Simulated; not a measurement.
**Computed properties of CaBr2**

CaBr$_{2}$:
```yaml
crystal:
  lattice:
    - [6.70979, 0.00000, 0.00000]
    - [0.00000, 6.96723, 0.00000]
    - [0.00000, 0.00000, 4.38395]
  atoms:
    - { symbol: Br, position: [0.27512, 0.32938, 0.00000] }
    - { symbol: Br, position: [0.72488, 0.67062, 0.00000] }
    - { symbol: Br, position: [0.77512, 0.17062, 0.50000] }
    - { symbol: Br, position: [0.22488, 0.82938, 0.50000] }
    - { symbol: Ca, position: [0.00000, 0.00000, 0.00000] }
    - { symbol: Ca, position: [0.50000, 0.50000, 0.50000] }
```

Space group Pnnm (No. 58); conventional cell a = 6.7098 Å, b = 6.9672 Å, c = 4.3840 Å, α = β = γ = 90.00°.

Method: PBE (plane waves, PAW). Structure relaxed to zero pressure with the same functional. Other levels are named where they apply.

Cell and energy:

```json
{
  "volume_per_atom": "34.16 Å³",
  "density": "3.24 g/cm³",
  "Formation energy from the elements (no fitted shifts)": "-2.05 eV/atom"
}
```

Electronic structure:

```json
{
 "band_gap": "4.55 eV (direct)",
 "valence_band_maximum": "at Γ",
 "conduction_band_minimum": "at Γ",
 "electron_effective_mass": "0.56, 1.1, 1.1 mₑ (principal values)",
 "hole_effective_mass": "1.3 along y, 2.7 along z (mₑ)"
}
```

Mechanics:

```json
{
  "Bulk modulus (Birch–Murnaghan fit)": "20.0 GPa",
  "Pressure derivative B′": "3.4"
}
```

Measured values beside these (the calculation is for a static lattice, so differences also hold thermal and zero-point effects unless the basis says static lattice):

| quantity | measured | PBE | basis and source |
|---|---|---|---|
| ΔH_f (eV/atom) | -2.36 | -2.05 | room temperature; 298 K; as given in Amanda Wang, Ryan Kingsbury, Matthew McDermott et al., Scientific Reports (2021), doi:10.1038/s41598-021-94550-5 |

The workflow started from an entry of the Crystallography Open Database (COD). Whether it is the stable phase at ambient conditions was not checked. Symmetry was held in the PBE relaxation; its stability against distortions is not shown here. The references are the lowest solids computed at this level, not always the standard phases. Scalar-relativistic: spin–orbit coupling is off unless named, which matters more the heavier the elements.

Potentials: the later of the program's two PAW sets.
